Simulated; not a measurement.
GaSb:
```
CELL_PARAMETERS angstrom
      0.00000     3.05599     3.05599
      3.05599     0.00000     3.05599
      3.05599     3.05599     0.00000
ATOMIC_POSITIONS crystal
  Ga 0.00000 0.00000 0.00000
  Sb 0.25000 0.25000 0.25000
```

Relaxed with PBEsol.

Q: Decompose the optical modes at the zone centre into irreducible representations, and say which are infrared and Raman allowed.

A: Point group -43m: Γ_opt = T2. Infrared: T2. Raman: T2.

Q: Assign frequencies (DFPT, plane-wave PAW PBEsol).

A: T2 219 cm⁻¹.

Space group F-43m (zinc blende). Symmetry was held in the PBEsol relaxation; phonons on a q-mesh show no instability. The measured gap is 0.84 eV (E0, Γ; static lattice; as given in arXiv:2302.06325), which this level misses. As this level gives no gap, phonon frequencies hold no LO–TO term and depend on the k-mesh and smearing (Fermi–Dirac, 0.1 eV here). Spin–orbit coupling is left out wherever it is not named.

Potentials: the earlier of the program's two PAW sets. The files were generated under PBE; for other functionals the program regenerates the frozen cores, and for LDA and PBEsol the local potential too.
